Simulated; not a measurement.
# C₄H₄F₂: a spread of methods and bases

Aim: run C₄H₄F₂ under a spread of inputs, and see what each costs and gives.

Computed with an electronic-structure code, Gaussian basis. Level: the settings change from run to run.

## 1. The relaxed structure

The geometry comes from an earlier relaxation with PBE0-D4 in a triple-zeta def2 set; it is a stationary point, not always the lowest conformer.

SMILES `FC1=CCC1F`, 10 atoms, charge 0, spin multiplicity 1.

Atoms are counted from 1 here; the program's logs count them from 0.

Bond lengths: F1–C2 1.318 Å, C2–C3 1.328 Å, C2–C5 1.491 Å, C3–C4 1.517 Å, C3–H7 1.081 Å, C4–C5 1.553 Å, C4–H8 1.091 Å, C4–H9 1.093 Å, C5–F6 1.373 Å, C5–H10 1.094 Å. Angles: F1–C2–C3 134.1°, F1–C2–C5 129.5°, C3–C2–C5 96.3°, C2–C3–C4 92.2°, C2–C3–H7 134.8°, C4–C3–H7 133.0°, C3–C4–C5 86.5°, C3–C4–H8 115.2°, C3–C4–H9 116.6°, C5–C4–H8 111.7°, C5–C4–H9 115.3°, H8–C4–H9 109.9°, C2–C5–C4 84.8°, C2–C5–F6 116.8°, C2–C5–H10 115.8°, C4–C5–F6 115.7°, C4–C5–H10 114.8°, F6–C5–H10 107.9°.

## 2. wPBEh/cc-pVDZ

Input file in.yaml:

```yaml
crystal:
  periodic: [false, false, false]
  atoms:
    - {symbol: F, position_ang: [2.232380, 0.344084, -0.828730]}
    - {symbol: C, position_ang: [1.049374, 0.050892, -0.327155]}
    - {symbol: C, position_ang: [0.556461, -0.993138, 0.329510]}
    - {symbol: C, position_ang: [-0.812775, -0.349776, 0.439815]}
    - {symbol: C, position_ang: [-0.232043, 0.808460, -0.416677]}
    - {symbol: F, position_ang: [-0.259289, 2.051218, 0.166683]}
    - {symbol: H, position_ang: [0.945235, -1.955363, 0.631114]}
    - {symbol: H, position_ang: [-1.088909, -0.013520, 1.440369]}
    - {symbol: H, position_ang: [-1.645630, -0.892627, -0.013606]}
    - {symbol: H, position_ang: [-0.661706, 0.898669, -1.418325]}
basis:
  gaussian: {orbitals: cc-pVDZ}
hamiltonian: {xc: {name: wPBEh}}
```

The run is started by

```bash
dft run in.yaml --threads 4 --pin off --events-out ev --progress --plain --max-ram 10444MiB
```

Standard output:

```text
Functional definition: wPBEh
  name "wPBEh"
  cite "Heyd, Scuseria & Ernzerhof, J. Chem. Phys. 118, 8207 (2003) doi:10.1063/1.1564060"
  cite "Krukau, Vydrov, Izmaylov & Scuseria, J. Chem. Phys. 125, 224106 (2006) doi:10.1063/1.2404663"
  cite "Heyd & Scuseria, J. Chem. Phys. 120, 7274 (2004) doi:10.1063/1.1668634"
  cite "Ernzerhof & Perdew, J. Chem. Phys. 109, 3313 (1998) doi:10.1063/1.476928"
  cite "Perdew, Burke & Ernzerhof, Phys. Rev. Lett. 77, 3865 (1996) doi:10.1103/PhysRevLett.77.3865"
  parent pbe
  parameter a = 0.25
  parameter omega = 0.11/bohr
  exchange = wpbe_x - a*pbe_x_sr(omega) + a*exact_x_sr(omega)
  correlation = pbe_c
1260 factors; their error is unknown
90 factors; integrals over basis functions are off by at most 2.1e-7 eV
mean field evaluation 1: about -9631.5209 eV, gradient 4.5e1 eV
mean field evaluation 2: about -9628.6587 eV, gradient 5.5e1 eV
mean field evaluation 4: about -9636.2640 eV, gradient 3.0e0 eV
mean field evaluation 8: about -9636.2911 eV, gradient 7.7e-2 eV
mean field evaluation 16: about -9636.2730 eV, gradient 6.2e-5 eV
mean field -9636.27295756 eV, -354.1264994898 hartree, gradient 6.3e-5 eV, S^2 0.000000; 0 other end points of the search recorded, 0 dependent functions left out
reference -9636.27298282 eV, -354.1265004182 hartree; 23, 23 occupied and 81, 81 virtual orbitals, 1260 factors
Total energy: -9636.27298282 eV, -354.1265004182 hartree
```

It took 0.9 s on 4 threads of Arm Neoverse V2, shared host.

## 3. rPW86-PBE/pcseg-2

Options: charge -1, multiplicity 2, a grid of angular degree 11, finite nuclei, a point charge of -1.00 e beside it, D4 dispersion.

in.yaml: that of step 2 with these lines changed.

```diff
@@ -14,3 +14,6 @@
 basis:
-  gaussian: {orbitals: cc-pVDZ}
-hamiltonian: {xc: {name: wPBEh}}
+  gaussian: {orbitals: pcseg-2, final_grid: {core_spheres: 5, valence_spheres: 4, degree: 11}, nuclear_model: gaussian, point_charges: [{charge: -1.00, position_ang: [5.055, 0.118, -0.342]}]}
+total_charge: -1
+magnetization: {spin_polarized: true, initial_magnetization: 1}
+hamiltonian: {xc: {name: rPW86-PBE}, dispersion: d4}
+output: {forces: true}
```

Same command.

Standard output, shortened:

```text
Functional definition: rPW86-PBE
  name "rPW86-PBE"
  cite "Murray, Lee & Langreth, J. Chem. Theory Comput. 5, 2754 (2009) doi:10.1021/ct900365q"
  cite "Perdew, Burke & Ernzerhof, Phys. Rev. Lett. 77, 3865 (1996) doi:10.1103/PhysRevLett.77.3865"
  parent pbe
[...]
1158 factors; their error is unknown
[...]
mean field -9663.43403519 eV, -355.1246506823 hartree, gradient 2.6e-5 eV, S^2 0.750778; 7 other end points of the search recorded, 0 dependent functions left out
[...]
reference -9663.43415161 eV, -355.1246549606 hartree; 24, 23 occupied and 212, 213 virtual orbitals, 1158 factors
Total energy: -9663.67994814 eV, -355.1336878168 hartree
Atom 0 at     2.232380     0.344084    -0.828730 Å, force     0.852314     0.231430    -0.383641 eV/Å
Atom 1 at     1.049374     0.050892    -0.327155 Å, force    -0.196881     1.004582     0.095414 eV/Å
Atom 2 at     0.556461    -0.993138     0.329510 Å, force    -0.061299    -1.457752     0.380788 eV/Å
Atom 3 at    -0.812775    -0.349776     0.439815 Å, force    -0.389789    -0.058042    -0.035407 eV/Å
Atom 4 at    -0.232043     0.808460    -0.416677 Å, force     0.648056    -1.567845    -0.545639 eV/Å
Atom 5 at    -0.259289     2.051218     0.166683 Å, force    -0.206643     1.955811     0.683001 eV/Å
Atom 6 at     0.945235    -1.955363     0.631114 Å, force    -0.034870    -0.174089    -0.005130 eV/Å
Atom 7 at    -1.088909    -0.013520     1.440369 Å, force    -0.061823     0.117093     0.422435 eV/Å
Atom 8 at    -1.645630    -0.892627    -0.013606 Å, force    -0.316476    -0.082463    -0.027111 eV/Å
Atom 9 at    -0.661706     0.898669    -1.418325 Å, force    -0.607079     0.041035    -0.600036 eV/Å
Dipole moment:     1.523560     0.376454     0.352186 e Å
```

It took 6.5 s on 4 threads of Arm Neoverse V2, shared host.

Largest force 2.082 eV/Å, ⟨S²⟩ 0.751.

## 4. r2SCAN/def2-TZVP

This run has rVV10 dispersion, high accuracy, the search for lower states set to full.

in.yaml: that of step 3 with these lines changed.

```diff
@@ -14,6 +14,6 @@
 basis:
-  gaussian: {orbitals: pcseg-2, final_grid: {core_spheres: 5, valence_spheres: 4, degree: 11}, nuclear_model: gaussian, point_charges: [{charge: -1.00, position_ang: [5.055, 0.118, -0.342]}]}
-total_charge: -1
-magnetization: {spin_polarized: true, initial_magnetization: 1}
-hamiltonian: {xc: {name: rPW86-PBE}, dispersion: d4}
+  gaussian: {orbitals: def2-TZVP}
+hamiltonian: {xc: {name: r2SCAN}, dispersion: rvv10}
+accuracy: high
+scf: {lower_state_search: full}
 output: {forces: true}
```

The command is unchanged.

Standard output, shortened:

```text
Functional definition: r2SCAN+rVV10
  name "r2SCAN+rVV10"
  cite "Furness, Kaplan, Ning, Perdew & Sun, J. Phys. Chem. Lett. 11, 8208 (2020) doi:10.1021/acs.jpclett.0c02405"
  cite "Furness, Kaplan, Ning, Perdew & Sun, J. Phys. Chem. Lett. 11, 9248 (2020) doi:10.1021/acs.jpclett.0c03077"
  cite "Vydrov & Van Voorhis, J. Chem. Phys. 133, 244103 (2010) doi:10.1063/1.3521275"
  cite "Sabatini, Gorni & de Gironcoli, Phys. Rev. B 87, 041108(R) (2013) doi:10.1103/PhysRevB.87.041108"
  cite "Ning et al., Phys. Rev. B 106, 075422 (2022) doi:10.1103/PhysRevB.106.075422"
  parent "r2scan"
[...]
3763 factors; integrals over basis functions are off by at most 4.7e-9 eV
[...]
mean field -9642.37179847 eV, -354.3506277593 hartree, gradient 4.8e-8 eV, S^2 0.000000; 0 other end points of the search recorded, 0 dependent functions left out
[...]
Atom 0 at     2.232380     0.344084    -0.828730 Å, force     0.328320     0.088912    -0.139656 eV/Å
Atom 1 at     1.049374     0.050892    -0.327155 Å, force    -0.138152     0.077322     0.029730 eV/Å
Atom 2 at     0.556461    -0.993138     0.329510 Å, force     0.038333    -0.275035     0.131775 eV/Å
Atom 3 at    -0.812775    -0.349776     0.439815 Å, force    -0.150185    -0.068471     0.101709 eV/Å
Atom 4 at    -0.232043     0.808460    -0.416677 Å, force    -0.015673    -0.139395    -0.251271 eV/Å
Atom 5 at    -0.259289     2.051218     0.166683 Å, force    -0.002901     0.336344     0.165622 eV/Å
Atom 6 at     0.945235    -1.955363     0.631114 Å, force     0.000853    -0.033124     0.002097 eV/Å
Atom 7 at    -1.088909    -0.013520     1.440369 Å, force    -0.006241     0.021481     0.024802 eV/Å
Atom 8 at    -1.645630    -0.892627    -0.013606 Å, force    -0.025915    -0.020113    -0.014895 eV/Å
Atom 9 at    -0.661706     0.898669    -1.418325 Å, force    -0.028439     0.012079    -0.049914 eV/Å
Dipole moment:    -0.236291    -0.393806    -0.030341 e Å
```

It took 27 s on 4 threads of Arm Neoverse V2, shared host; peak memory 1.2 GiB.

Largest force 0.375 eV/Å, dipole 2.21 D.

## 5. HF/STO-3G

Set apart from the defaults: high accuracy.

in.yaml: that of step 4 with these lines changed.

```diff
@@ -14,6 +14,5 @@
 basis:
-  gaussian: {orbitals: def2-TZVP}
-hamiltonian: {xc: {name: r2SCAN}, dispersion: rvv10}
+  gaussian: {orbitals: STO-3G}
+hamiltonian: {xc: {name: HF}}
 accuracy: high
-scf: {lower_state_search: full}
 output: {forces: true}
```

The command is unchanged.

Standard output, shortened:

```text
Functional definition: HF
  name "HF"
  cite "Fock, Z. Phys. 61, 126 (1930) doi:10.1007/BF01340294"
  parent pbe
[...]
747 factors; integrals over basis functions are off by at most 2.3e-9 eV
[...]
mean field -9468.30367281 eV, -347.9537421291 hartree, gradient 9.6e-9 eV, S^2 0.000000; 0 other end points of the search recorded, 0 dependent functions left out
[...]
reference -9468.30367281 eV, -347.9537421291 hartree; 23, 23 occupied and 11, 11 virtual orbitals, 747 factors
Total energy: -9468.30367281 eV, -347.9537421291 hartree
Atom 0 at     2.232380     0.344084    -0.828730 Å, force     1.304124     0.334350    -0.556243 eV/Å
Atom 1 at     1.049374     0.050892    -0.327155 Å, force     0.693267    -2.045372     0.525031 eV/Å
Atom 2 at     0.556461    -0.993138     0.329510 Å, force     0.438053     0.603096    -0.452970 eV/Å
Atom 3 at    -0.812775    -0.349776     0.439815 Å, force    -1.043112    -0.613349     0.359853 eV/Å
Atom 4 at    -0.232043     0.808460    -0.416677 Å, force    -1.276306     1.396000    -0.037589 eV/Å
Atom 5 at    -0.259289     2.051218     0.166683 Å, force    -0.040935     0.517144     0.300712 eV/Å
Atom 6 at     0.945235    -1.955363     0.631114 Å, force    -0.052609     0.125351     0.123973 eV/Å
Atom 7 at    -1.088909    -0.013520     1.440369 Å, force    -0.052123    -0.146001    -0.060498 eV/Å
Atom 8 at    -1.645630    -0.892627    -0.013606 Å, force     0.091817     0.104829     0.132821 eV/Å
Atom 9 at    -0.661706     0.898669    -1.418325 Å, force    -0.062177    -0.276049    -0.335090 eV/Å
Dipole moment:    -0.161155    -0.251115    -0.035730 e Å
```

It took 0.3 s on 4 threads of Arm Neoverse V2, shared host.

Largest force 2.223 eV/Å, dipole 1.44 D.

## 6. B2GP-PLYP/def2-TZVPD

This run has density fitting with cc-pVTZ-jkfit, high accuracy.

in.yaml: that of step 5 with these lines changed.

```diff
@@ -14,4 +14,4 @@
 basis:
-  gaussian: {orbitals: STO-3G}
-hamiltonian: {xc: {name: HF}}
+  gaussian: {orbitals: def2-TZVPD, fitting: {mean_field: cc-pVTZ-jkfit}}
+hamiltonian: {xc: {name: B2GP-PLYP}}
 accuracy: high
```

Launched as before.

Standard output, shortened:

```text
Functional definition: B2GP-PLYP
  name "B2GP-PLYP"
  cite "Karton, Tarnopolsky, Lamère, Schatz & Martin, J. Phys. Chem. A 112, 12868 (2008) doi:10.1021/jp801805p"
  cite "Becke, Phys. Rev. A 38, 3098 (1988) doi:10.1103/PhysRevA.38.3098"
  cite "Lee, Yang & Parr, Phys. Rev. B 37, 785 (1988) doi:10.1103/PhysRevB.37.785"
[...]
594 factors; integrals over basis functions are off by at most 8.3e-1 eV
[...]
mean field -9628.01382685 eV, -353.8229820347 hartree, gradient 7.2e-8 eV, S^2 0.000000; 0 other end points of the search recorded, 0 dependent functions left out
6 core orbitals not correlated: weight in the atoms' cores, before any rotation towards them, 1.000 or more for the frozen orbitals, at most 0.000 for the correlated occupied ones
reference -9628.01384841 eV, -353.8229828268 hartree; 17, 17 occupied and 241, 241 virtual orbitals, 594 factors
[...]
Atom 0 at     2.232380     0.344084    -0.828730 Å, force     0.227331     0.053311    -0.097416 eV/Å
Atom 1 at     1.049374     0.050892    -0.327155 Å, force    -0.119263     0.043568     0.037453 eV/Å
Atom 2 at     0.556461    -0.993138     0.329510 Å, force     0.087173    -0.294120     0.109640 eV/Å
Atom 3 at    -0.812775    -0.349776     0.439815 Å, force    -0.267949    -0.017050     0.130504 eV/Å
Atom 4 at    -0.232043     0.808460    -0.416677 Å, force    -0.093788    -0.122567    -0.309632 eV/Å
Atom 5 at    -0.259289     2.051218     0.166683 Å, force     0.006497     0.191411     0.099294 eV/Å
Atom 6 at     0.945235    -1.955363     0.631114 Å, force    -0.030886     0.117431    -0.039530 eV/Å
Atom 7 at    -1.088909    -0.013520     1.440369 Å, force     0.033745    -0.037414    -0.108114 eV/Å
Atom 8 at    -1.645630    -0.892627    -0.013606 Å, force     0.096930     0.058795     0.042205 eV/Å
Atom 9 at    -0.661706     0.898669    -1.418325 Å, force     0.060209     0.006634     0.135596 eV/Å
Dipole moment:    -0.263563    -0.437036    -0.023143 e Å
```

Run time: 22 s. Hardware: 4 threads of Arm Neoverse V2, shared host; peak memory 0.69 GiB.

Largest force 0.346 eV/Å, dipole 2.45 D.

(Continued in part 2 of 2.)
